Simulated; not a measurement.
**AlC (quartet): PBE, BLYP, r2SCAN, B97M-V, PBE0, B3LYP over vertical spin and charge gaps, def2-QZVPP**

Aim: run AlC (quartet) with these functionals over vertical spin and charge gaps, and hold them against the top wave-function level at the same points.

Computed with an electronic-structure code, Gaussian basis. Level: def2-QZVPP, all electrons in the functionals.

To be run: PBE, BLYP, r2SCAN, B97M-V, PBE0, B3LYP, at charge 0, quartet; charge 0, doublet; charge 0, sextet; charge 1, triplet; charge 1, quintet.

## (1) The system

The geometry is a PBE0/def2-TZVP stationary point (not a proven minimum).

2 atoms, charge 0, spin multiplicity 4.

Atoms are counted from 1 here; the program's logs count them from 0.

Bond lengths: Al1–C2 1.967 Å.

No dispersion term is added; B97M-V holds VV10 nonlocal correlation. B3LYP takes the VWN-RPA correlation.

The geometry shown and the zero of energy belong to the point charge 0, quartet. The yardstick, UCCSD(T), and other wave-function levels (R restricted, U unrestricted, valence and pair active spaces) come from earlier runs.

## (2) PBE, charge 0, quartet

File in.yaml:

```yaml
crystal:
  periodic: [false, false, false]
  atoms:
    - {symbol: Al, position_ang: [0.000000, 0.000000, 0.000000]}
    - {symbol: C, position_ang: [0.000000, 0.000000, 1.966767]}
basis:
  gaussian: {orbitals: "def2-QZVPP.json"}
magnetization: {spin_polarized: true, initial_magnetization: 3}
hamiltonian: {xc: {name: PBE}}
output: {orbitals: {seedname: orbitals}}
```

Launch:

```sh
$ dft run in.yaml --threads 2 --pin off --events-out ev --progress --plain --max-ram 24576MiB --backend cuda --devices 0, --max-vram 18GiB
```

The log of the run, shortened:

```text
Functional definition: PBE
  name "PBE"
  cite "Perdew, Burke & Ernzerhof, Phys. Rev. Lett. 77, 3865 (1996) doi:10.1103/PhysRevLett.77.3865"
  parent pbe
[...]
513 factors; their error is unknown
[...]
mean field -7623.84358993 eV, -280.1710843032 hartree, gradient 2.2e-5 eV, S^2 3.753361; 0 other end points of the search recorded, 0 dependent functions left out
reference -7623.84362773 eV, -280.1710856922 hartree; 11, 8 occupied and 116, 119 virtual orbitals, 513 factors
Total energy: -7623.84362773 eV, -280.1710856922 hartree
```

Run time: 3.1 s. Hardware: 1 × H100 (card shared with other runs) with 2 threads of AMD EPYC 7R13, shared host; peak host memory 0.78 GiB.

From the report: ⟨S²⟩ of the determinant 3.753 (pure quartet: 3.75).

## (3) PBE, charge 0, doublet

in.yaml, as its differences from that of step 2:

```diff
@@ -7,3 +7,3 @@
   gaussian: {orbitals: "def2-QZVPP.json"}
-magnetization: {spin_polarized: true, initial_magnetization: 3}
+magnetization: {spin_polarized: true, initial_magnetization: 1}
 hamiltonian: {xc: {name: PBE}}
```

Launched as before.

The log of the run, shortened:

```text
Functional definition: PBE
  name "PBE"
  cite "Perdew, Burke & Ernzerhof, Phys. Rev. Lett. 77, 3865 (1996) doi:10.1103/PhysRevLett.77.3865"
  parent pbe
[...]
513 factors; their error is unknown
[...]
mean field -7623.40378905 eV, -280.1549219191 hartree, gradient 5.8e-6 eV, S^2 1.768247; 12 other end points of the search recorded, 0 dependent functions left out
reference -7623.40382562 eV, -280.1549232627 hartree; 10, 9 occupied and 117, 118 virtual orbitals, 513 factors
Total energy: -7623.40382562 eV, -280.1549232627 hartree
```

Wall time 11 s (1 × H100 (card shared with other runs) with 2 threads of AMD EPYC 7R13, shared host); peak host memory 0.8 GiB.

From the report: ⟨S²⟩ of the determinant 1.768 (pure doublet: 0.75). The determinant is far from a pure spin state, so its energy mixes those of several spin states (harmless only where they are near-degenerate, as at dissociation).

From charge 0, quartet: +42.4 kJ/mol.

## (4) PBE, charge 0, sextet

in.yaml, as its differences from that of step 3:

```diff
@@ -7,3 +7,3 @@
   gaussian: {orbitals: "def2-QZVPP.json"}
-magnetization: {spin_polarized: true, initial_magnetization: 1}
+magnetization: {spin_polarized: true, initial_magnetization: 5}
 hamiltonian: {xc: {name: PBE}}
```

The command is unchanged.

The log of the run, shortened:

```text
Functional definition: PBE
  name "PBE"
  cite "Perdew, Burke & Ernzerhof, Phys. Rev. Lett. 77, 3865 (1996) doi:10.1103/PhysRevLett.77.3865"
  parent pbe
[...]
513 factors; their error is unknown
[...]
mean field -7620.16967448 eV, -280.0360704006 hartree, gradient 1.7e-5 eV, S^2 8.751737; 1 other end points of the search recorded, 0 dependent functions left out
reference -7620.16971648 eV, -280.0360719441 hartree; 12, 7 occupied and 115, 120 virtual orbitals, 513 factors
Total energy: -7620.16971648 eV, -280.0360719441 hartree
```

Run time: 9 s. Hardware: 1 × H100 (card shared with other runs) with 2 threads of AMD EPYC 7R13, shared host; peak host memory 0.78 GiB.

From the report: ⟨S²⟩ of the determinant 8.752 (pure sextet: 8.75).

From charge 0, quartet: +354.5 kJ/mol.

## (5) PBE, charge 1, triplet

in.yaml, as its differences from that of step 4:

```diff
@@ -7,3 +7,4 @@
   gaussian: {orbitals: "def2-QZVPP.json"}
-magnetization: {spin_polarized: true, initial_magnetization: 5}
+total_charge: 1
+magnetization: {spin_polarized: true, initial_magnetization: 2}
 hamiltonian: {xc: {name: PBE}}
```

Same command.

The log of the run, shortened:

```text
Functional definition: PBE
  name "PBE"
  cite "Perdew, Burke & Ernzerhof, Phys. Rev. Lett. 77, 3865 (1996) doi:10.1103/PhysRevLett.77.3865"
  parent pbe
[...]
513 factors; their error is unknown
[...]
mean field -7615.23705179 eV, -279.8547998601 hartree, gradient 4.1e-6 eV, S^2 2.212592; 7 other end points of the search recorded, 0 dependent functions left out
reference -7615.23709155 eV, -279.8548013215 hartree; 10, 8 occupied and 117, 119 virtual orbitals, 513 factors
Total energy: -7615.23709155 eV, -279.8548013215 hartree
```

It took 4.3 s on 1 × H100 (card shared with other runs) with 2 threads of AMD EPYC 7R13, shared host; peak host memory 0.79 GiB.

From the report: ⟨S²⟩ of the determinant 2.213 (pure triplet: 2.00).

From charge 0, quartet: +830.4 kJ/mol.

## (6) PBE, charge 1, quintet

in.yaml, as its differences from that of step 5:

```diff
@@ -8,3 +8,3 @@
 total_charge: 1
-magnetization: {spin_polarized: true, initial_magnetization: 2}
+magnetization: {spin_polarized: true, initial_magnetization: 4}
 hamiltonian: {xc: {name: PBE}}
```

The command is unchanged.

The log of the run, shortened:

```text
Functional definition: PBE
  name "PBE"
  cite "Perdew, Burke & Ernzerhof, Phys. Rev. Lett. 77, 3865 (1996) doi:10.1103/PhysRevLett.77.3865"
  parent pbe
[...]
513 factors; their error is unknown
[...]
mean field -7614.13052948 eV, -279.8141359154 hartree, gradient 2.0e-5 eV, S^2 6.001192; 0 other end points of the search recorded, 0 dependent functions left out
reference -7614.13057312 eV, -279.8141375190 hartree; 11, 7 occupied and 116, 120 virtual orbitals, 513 factors
Total energy: -7614.13057312 eV, -279.8141375190 hartree
```

Wall time 4.1 s (1 × H100 (card shared with other runs) with 2 threads of AMD EPYC 7R13, shared host); peak host memory 0.78 GiB.

From the report: ⟨S²⟩ of the determinant 6.001 (pure quintet: 6.00).

From charge 0, quartet: +937.2 kJ/mol.

## (7) BLYP, charge 0, quartet

File in.yaml:

```yaml
crystal:
  periodic: [false, false, false]
  atoms:
    - {symbol: Al, position_ang: [0.000000, 0.000000, 0.000000]}
    - {symbol: C, position_ang: [0.000000, 0.000000, 1.966767]}
basis:
  gaussian: {orbitals: "def2-QZVPP.json"}
magnetization: {spin_polarized: true, initial_magnetization: 3}
hamiltonian: {xc: {name: BLYP}}
```

The command is unchanged.

The log of the run, shortened:

```text
Functional definition: BLYP
  name "BLYP"
  cite "Becke, Phys. Rev. A 38, 3098 (1988) doi:10.1103/PhysRevA.38.3098"
  cite "Lee, Yang & Parr, Phys. Rev. B 37, 785 (1988) doi:10.1103/PhysRevB.37.785"
[...]
513 factors; their error is unknown
[...]
mean field -7628.94364775 eV, -280.3585079711 hartree, gradient 1.9e-5 eV, S^2 3.753982; 0 other end points of the search recorded, 0 dependent functions left out
reference -7628.94389715 eV, -280.3585171363 hartree; 11, 8 occupied and 116, 119 virtual orbitals, 513 factors
Total energy: -7628.94389715 eV, -280.3585171363 hartree
```

Wall time 5.5 s (1 × H100 (card shared with other runs) with 2 threads of AMD EPYC 7R13, shared host); peak host memory 0.78 GiB.

From the report: ⟨S²⟩ of the determinant 3.754 (pure quartet: 3.75).

## (8) BLYP, charge 0, doublet

in.yaml, as its differences from that of step 7:

```diff
@@ -7,3 +7,3 @@
   gaussian: {orbitals: "def2-QZVPP.json"}
-magnetization: {spin_polarized: true, initial_magnetization: 3}
+magnetization: {spin_polarized: true, initial_magnetization: 1}
 hamiltonian: {xc: {name: BLYP}}
```

Launched as before.

The log of the run, shortened:

```text
Functional definition: BLYP
  name "BLYP"
  cite "Becke, Phys. Rev. A 38, 3098 (1988) doi:10.1103/PhysRevA.38.3098"
  cite "Lee, Yang & Parr, Phys. Rev. B 37, 785 (1988) doi:10.1103/PhysRevB.37.785"
[...]
513 factors; their error is unknown
[...]
mean field -7628.54681094 eV, -280.3439244872 hartree, gradient 5.8e-6 eV, S^2 1.762801; 12 other end points of the search recorded, 0 dependent functions left out
reference -7628.54705928 eV, -280.3439336137 hartree; 10, 9 occupied and 117, 118 virtual orbitals, 513 factors
Total energy: -7628.54705928 eV, -280.3439336137 hartree
```

It took 11 s on 1 × H100 (card shared with other runs) with 2 threads of AMD EPYC 7R13, shared host; peak host memory 0.8 GiB.

From the report: ⟨S²⟩ of the determinant 1.763 (pure doublet: 0.75). The determinant is far from a pure spin state, so its energy mixes those of several spin states (harmless only where they are near-degenerate, as at dissociation).

From charge 0, quartet: +38.3 kJ/mol.

## (9) BLYP, charge 0, sextet

in.yaml, as its differences from that of step 8:

```diff
@@ -7,3 +7,3 @@
   gaussian: {orbitals: "def2-QZVPP.json"}
-magnetization: {spin_polarized: true, initial_magnetization: 1}
+magnetization: {spin_polarized: true, initial_magnetization: 5}
 hamiltonian: {xc: {name: BLYP}}
```

The command is unchanged.

The log of the run, shortened:

```text
Functional definition: BLYP
  name "BLYP"
  cite "Becke, Phys. Rev. A 38, 3098 (1988) doi:10.1103/PhysRevA.38.3098"
  cite "Lee, Yang & Parr, Phys. Rev. B 37, 785 (1988) doi:10.1103/PhysRevB.37.785"
[...]
513 factors; their error is unknown
[...]
mean field -7624.91530511 eV, -280.2104691094 hartree, gradient 1.3e-5 eV, S^2 8.752449; 1 other end points of the search recorded, 0 dependent functions left out
reference -7624.91555275 eV, -280.2104782101 hartree; 12, 7 occupied and 115, 120 virtual orbitals, 513 factors
Total energy: -7624.91555275 eV, -280.2104782101 hartree
```

Run time: 7 s. Hardware: 1 × H100 (card shared with other runs) with 2 threads of AMD EPYC 7R13, shared host; peak host memory 0.78 GiB.

From the report: ⟨S²⟩ of the determinant 8.752 (pure sextet: 8.75).

From charge 0, quartet: +388.7 kJ/mol.

## (10) BLYP, charge 1, triplet

in.yaml, as its differences from that of step 9:

```diff
@@ -7,3 +7,4 @@
   gaussian: {orbitals: "def2-QZVPP.json"}
-magnetization: {spin_polarized: true, initial_magnetization: 5}
+total_charge: 1
+magnetization: {spin_polarized: true, initial_magnetization: 2}
 hamiltonian: {xc: {name: BLYP}}
```

Same command.

The log of the run, shortened:

```text
Functional definition: BLYP
  name "BLYP"
  cite "Becke, Phys. Rev. A 38, 3098 (1988) doi:10.1103/PhysRevA.38.3098"
  cite "Lee, Yang & Parr, Phys. Rev. B 37, 785 (1988) doi:10.1103/PhysRevB.37.785"
[...]
513 factors; their error is unknown
[...]
mean field -7620.49060095 eV, -280.0478642310 hartree, gradient 2.1e-5 eV, S^2 2.116808; 6 other end points of the search recorded, 0 dependent functions left out
reference -7620.49086276 eV, -280.0478738522 hartree; 10, 8 occupied and 117, 119 virtual orbitals, 513 factors
Total energy: -7620.49086276 eV, -280.0478738522 hartree
```

Wall time 4.6 s (1 × H100 (card shared with other runs) with 2 threads of AMD EPYC 7R13, shared host); peak host memory 0.79 GiB.

From the report: ⟨S²⟩ of the determinant 2.117 (pure triplet: 2.00).

From charge 0, quartet: +815.6 kJ/mol.

## (11) BLYP, charge 1, quintet

in.yaml, as its differences from that of step 10:

```diff
@@ -8,3 +8,3 @@
 total_charge: 1
-magnetization: {spin_polarized: true, initial_magnetization: 2}
+magnetization: {spin_polarized: true, initial_magnetization: 4}
 hamiltonian: {xc: {name: BLYP}}
```

The command is unchanged.

The log of the run, shortened:

```text
Functional definition: BLYP
  name "BLYP"
  cite "Becke, Phys. Rev. A 38, 3098 (1988) doi:10.1103/PhysRevA.38.3098"
  cite "Lee, Yang & Parr, Phys. Rev. B 37, 785 (1988) doi:10.1103/PhysRevB.37.785"
[...]
513 factors; their error is unknown
[...]
mean field -7619.13811620 eV, -279.9981613331 hartree, gradient 1.4e-5 eV, S^2 6.001742; 0 other end points of the search recorded, 0 dependent functions left out
reference -7619.13837977 eV, -279.9981710192 hartree; 11, 7 occupied and 116, 120 virtual orbitals, 513 factors
Total energy: -7619.13837977 eV, -279.9981710192 hartree
```

Run time: 6 s. Hardware: 1 × H100 (card shared with other runs) with 2 threads of AMD EPYC 7R13, shared host; peak host memory 0.79 GiB.

From the report: ⟨S²⟩ of the determinant 6.002 (pure quintet: 6.00).

From charge 0, quartet: +946.1 kJ/mol.

## (12) r2SCAN, charge 0, quartet

File in.yaml:

```yaml
crystal:
  periodic: [false, false, false]
  atoms:
    - {symbol: Al, position_ang: [0.000000, 0.000000, 0.000000]}
    - {symbol: C, position_ang: [0.000000, 0.000000, 1.966767]}
basis:
  gaussian: {orbitals: "def2-QZVPP.json"}
magnetization: {spin_polarized: true, initial_magnetization: 3}
hamiltonian: {xc: {name: r2SCAN}}
```

Same command.

The log of the run, shortened:

```text
Functional definition: r2SCAN
  name "r2SCAN"
  cite "Furness, Kaplan, Ning, Perdew & Sun, J. Phys. Chem. Lett. 11, 8208 (2020) doi:10.1021/acs.jpclett.0c02405"
  cite "Furness, Kaplan, Ning, Perdew & Sun, J. Phys. Chem. Lett. 11, 9248 (2020) doi:10.1021/acs.jpclett.0c03077"
  parent r2scan
[...]
513 factors; their error is unknown
[...]
mean field -7627.53648707 eV, -280.3067957699 hartree, gradient 5.3e-5 eV, S^2 3.756535; 1 other end points of the search recorded, 0 dependent functions left out
reference -7627.53650434 eV, -280.3067964047 hartree; 11, 8 occupied and 116, 119 virtual orbitals, 513 factors
Total energy: -7627.53650434 eV, -280.3067964047 hartree
```

Run time: 7 s. Hardware: 1 × H100 (card shared with other runs) with 2 threads of AMD EPYC 7R13, shared host; peak host memory 0.79 GiB.

From the report: ⟨S²⟩ of the determinant 3.757 (pure quartet: 3.75).

## (13) r2SCAN, charge 0, doublet

in.yaml, as its differences from that of step 12:

```diff
@@ -7,3 +7,3 @@
   gaussian: {orbitals: "def2-QZVPP.json"}
-magnetization: {spin_polarized: true, initial_magnetization: 3}
+magnetization: {spin_polarized: true, initial_magnetization: 1}
 hamiltonian: {xc: {name: r2SCAN}}
```

Same command.

The log of the run, shortened:

```text
Functional definition: r2SCAN
  name "r2SCAN"
  cite "Furness, Kaplan, Ning, Perdew & Sun, J. Phys. Chem. Lett. 11, 8208 (2020) doi:10.1021/acs.jpclett.0c02405"
  cite "Furness, Kaplan, Ning, Perdew & Sun, J. Phys. Chem. Lett. 11, 9248 (2020) doi:10.1021/acs.jpclett.0c03077"
  parent r2scan
[...]
513 factors; their error is unknown
[...]
mean field -7627.07561913 eV, -280.2898591856 hartree, gradient 5.0e-6 eV, S^2 1.790273; 7 other end points of the search recorded, 0 dependent functions left out
reference -7627.07563701 eV, -280.2898598427 hartree; 10, 9 occupied and 117, 118 virtual orbitals, 513 factors
Total energy: -7627.07563701 eV, -280.2898598427 hartree
```

Wall time 8.5 s (1 × H100 (card shared with other runs) with 2 threads of AMD EPYC 7R13, shared host); peak host memory 0.81 GiB.

From the report: ⟨S²⟩ of the determinant 1.790 (pure doublet: 0.75). The determinant is far from a pure spin state, so its energy mixes those of several spin states (harmless only where they are near-degenerate, as at dissociation).

From charge 0, quartet: +44.5 kJ/mol.

## (14) r2SCAN, charge 0, sextet

in.yaml, as its differences from that of step 13:

```diff
@@ -7,3 +7,3 @@
   gaussian: {orbitals: "def2-QZVPP.json"}
-magnetization: {spin_polarized: true, initial_magnetization: 1}
+magnetization: {spin_polarized: true, initial_magnetization: 5}
 hamiltonian: {xc: {name: r2SCAN}}
```

Same command.

The log of the run, shortened:

```text
Functional definition: r2SCAN
  name "r2SCAN"
  cite "Furness, Kaplan, Ning, Perdew & Sun, J. Phys. Chem. Lett. 11, 8208 (2020) doi:10.1021/acs.jpclett.0c02405"
  cite "Furness, Kaplan, Ning, Perdew & Sun, J. Phys. Chem. Lett. 11, 9248 (2020) doi:10.1021/acs.jpclett.0c03077"
  parent r2scan
[...]
513 factors; their error is unknown
[...]
mean field -7624.32865127 eV, -280.1889099788 hartree, gradient 6.0e-5 eV, S^2 8.753797; 1 other end points of the search recorded, 0 dependent functions left out
reference -7624.32867146 eV, -280.1889107206 hartree; 12, 7 occupied and 115, 120 virtual orbitals, 513 factors
Total energy: -7624.32867146 eV, -280.1889107206 hartree
```

Run time: 7.5 s. Hardware: 1 × H100 (card shared with other runs) with 2 threads of AMD EPYC 7R13, shared host; peak host memory 0.79 GiB.

From the report: ⟨S²⟩ of the determinant 8.754 (pure sextet: 8.75).

From charge 0, quartet: +309.5 kJ/mol.

## (15) r2SCAN, charge 1, triplet

in.yaml, as its differences from that of step 14:

```diff
@@ -7,3 +7,4 @@
   gaussian: {orbitals: "def2-QZVPP.json"}
-magnetization: {spin_polarized: true, initial_magnetization: 5}
+total_charge: 1
+magnetization: {spin_polarized: true, initial_magnetization: 2}
 hamiltonian: {xc: {name: r2SCAN}}
```

Same command.

The log of the run, shortened:

```text
Functional definition: r2SCAN
  name "r2SCAN"
  cite "Furness, Kaplan, Ning, Perdew & Sun, J. Phys. Chem. Lett. 11, 8208 (2020) doi:10.1021/acs.jpclett.0c02405"
  cite "Furness, Kaplan, Ning, Perdew & Sun, J. Phys. Chem. Lett. 11, 9248 (2020) doi:10.1021/acs.jpclett.0c03077"
  parent r2scan
[...]
513 factors; their error is unknown
[...]
mean field -7618.96601331 eV, -279.9918366684 hartree, gradient 8.1e-5 eV, S^2 2.504112; 8 other end points of the search recorded, 0 dependent functions left out
reference -7618.96602759 eV, -279.9918371932 hartree; 10, 8 occupied and 117, 119 virtual orbitals, 513 factors
Total energy: -7618.96602759 eV, -279.9918371932 hartree
```

It took 6.5 s on 1 × H100 (card shared with other runs) with 2 threads of AMD EPYC 7R13, shared host; peak host memory 0.81 GiB.

From the report: ⟨S²⟩ of the determinant 2.504 (pure triplet: 2.00). The determinant is far from a pure spin state, so its energy mixes those of several spin states (harmless only where they are near-degenerate, as at dissociation).

From charge 0, quartet: +826.9 kJ/mol.

## (16) r2SCAN, charge 1, quintet

in.yaml, as its differences from that of step 15:

```diff
@@ -8,3 +8,3 @@
 total_charge: 1
-magnetization: {spin_polarized: true, initial_magnetization: 2}
+magnetization: {spin_polarized: true, initial_magnetization: 4}
 hamiltonian: {xc: {name: r2SCAN}}
```

The command is unchanged.

The log of the run, shortened:

```text
Functional definition: r2SCAN
  name "r2SCAN"
  cite "Furness, Kaplan, Ning, Perdew & Sun, J. Phys. Chem. Lett. 11, 8208 (2020) doi:10.1021/acs.jpclett.0c02405"
  cite "Furness, Kaplan, Ning, Perdew & Sun, J. Phys. Chem. Lett. 11, 9248 (2020) doi:10.1021/acs.jpclett.0c03077"
  parent r2scan
[...]
513 factors; their error is unknown
[...]
mean field -7618.21421271 eV, -279.9642085059 hartree, gradient 8.4e-5 eV, S^2 6.002532; 0 other end points of the search recorded, 0 dependent functions left out
reference -7618.21422744 eV, -279.9642090472 hartree; 11, 7 occupied and 116, 120 virtual orbitals, 513 factors
Total energy: -7618.21422744 eV, -279.9642090472 hartree
```

It took 8 s on 1 × H100 (card shared with other runs) with 2 threads of AMD EPYC 7R13, shared host; peak host memory 0.8 GiB.

From the report: ⟨S²⟩ of the determinant 6.003 (pure quintet: 6.00).

From charge 0, quartet: +899.5 kJ/mol.

## (17) B97M-V, charge 0, quartet

File in.yaml:

```yaml
crystal:
  periodic: [false, false, false]
  atoms:
    - {symbol: Al, position_ang: [0.000000, 0.000000, 0.000000]}
    - {symbol: C, position_ang: [0.000000, 0.000000, 1.966767]}
basis:
  gaussian: {orbitals: "def2-QZVPP.json"}
magnetization: {spin_polarized: true, initial_magnetization: 3}
hamiltonian: {xc: {name: B97M-V}}
```

Launched as before.

The log of the run, shortened:

```text
Functional definition: B97M-V
  name "B97M-V"
  cite "Mardirossian & Head-Gordon, J. Chem. Phys. 142, 074111 (2015) doi:10.1063/1.4907719"
  cite "Becke, J. Chem. Phys. 107, 8554 (1997) doi:10.1063/1.475007"
  cite "Vydrov & Van Voorhis, J. Chem. Phys. 133, 244103 (2010) doi:10.1063/1.3521275"
  # Of w^i u^j: cxij and so on, Table III.
[...]
  gx(w, u) = cx00 + cx01*u + cx02*u^2 + (cx10 + cx11*u)*w
[...]
  gos(w, u) = cos00 + cos01*u + cos03*u^3 + cos10*w + cos32*w^3*u^2
[...]
      + integral(e_c_pw_mod_opposite_spin*gos(b97_w_opposite, b97_u_opposite)) + vv10(b, c)
513 factors; their error is unknown
[...]
mean field -7627.36029965 eV, -280.3003210015 hartree, gradient 6.6e-5 eV, S^2 3.756866; 0 other end points of the search recorded, 0 dependent functions left out
reference -7627.36035233 eV, -280.3003229376 hartree; 11, 8 occupied and 116, 119 virtual orbitals, 513 factors
Total energy: -7627.36035233 eV, -280.3003229376 hartree
```

Run time: 4.9 s. Hardware: 1 × H100 (card shared with other runs) with 2 threads of AMD EPYC 7R13, shared host; peak host memory 0.83 GiB.

From the report: ⟨S²⟩ of the determinant 3.757 (pure quartet: 3.75).

(Continued in part 2 of 2.)
